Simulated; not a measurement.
**Computed properties of AlNi**

AlNi:
```cif
data_AlNi
_chemical_formula_sum 'Al1 Ni1'
_space_group_name_H-M_alt 'Pm-3m'
_space_group_IT_number 221
_space_group_name_Hall '-P 4 2 3'
_cell_length_a 2.89321
_cell_length_b 2.89321
_cell_length_c 2.89321
_cell_angle_alpha 90.000
_cell_angle_beta 90.000
_cell_angle_gamma 90.000
loop_
_atom_site_label
_atom_site_type_symbol
_atom_site_symmetry_multiplicity
_atom_site_Wyckoff_symbol
_atom_site_fract_x
_atom_site_fract_y
_atom_site_fract_z
_atom_site_occupancy
Al1 Al 1 a 0.00000 0.00000 0.00000 1
Ni1 Ni 1 b 0.50000 0.50000 0.50000 1
```

Space group Pm-3m (No. 221), CsCl type; conventional cell a = 2.8932 Å, b = 2.8932 Å, c = 2.8932 Å, α = 90.00°, β = 90.00°, γ = 90.00°.

Method: PBE in a plane-wave PAW code. Geometry: relaxed at this level of theory. Other levels are named where they apply.

**Cell and energy**

```yaml
volume_per_atom: 12.11 Å³
density: 5.87 g/cm³
Formation energy from the elements (no fitted shifts): -0.65 eV/atom
```

**Electronic structure**

```yaml
electronic_character: metallic (no gap)
Density of states at the Fermi level: 0.43 states/eV per atom (mean over ±0.08 eV)
```

**Magnetism**

```yaml
magnetic_order: non-magnetic (starting moments vanished)
```

**Mechanics**

```yaml
Bulk modulus (Birch–Murnaghan fit): 159 GPa
Pressure derivative B′: 4.3
```

Measured values beside these (the calculation is for a static lattice, so differences also hold thermal and zero-point effects unless the basis says static lattice):

| quantity | measured | PBE | basis and source |
|---|---|---|---|
| a (Å) | 2.882 | 2.893 | static lattice; 0 K; as given in H. Levämäki, M. P. J. Punkkinen, K. Kokko et al., Physical Review B (2014), arXiv:1402.3671 |
| B₀ (GPa) | 156 | 159 | room temperature; as given in arXiv:1910.09660 |
| ΔH_f (eV/atom) | -0.64 | -0.65 | room temperature; 298 K; as given in Amanda Wang, Ryan Kingsbury, Matthew McDermott et al., Scientific Reports (2021), doi:10.1038/s41598-021-94550-5 |

The cell was relaxed with PBE under the symmetry of its start. The workflow began spin-polarised and lost its moments. The references are the lowest solids computed at this level, not always the standard phases.

Potentials: the later of the program's two PAW sets.
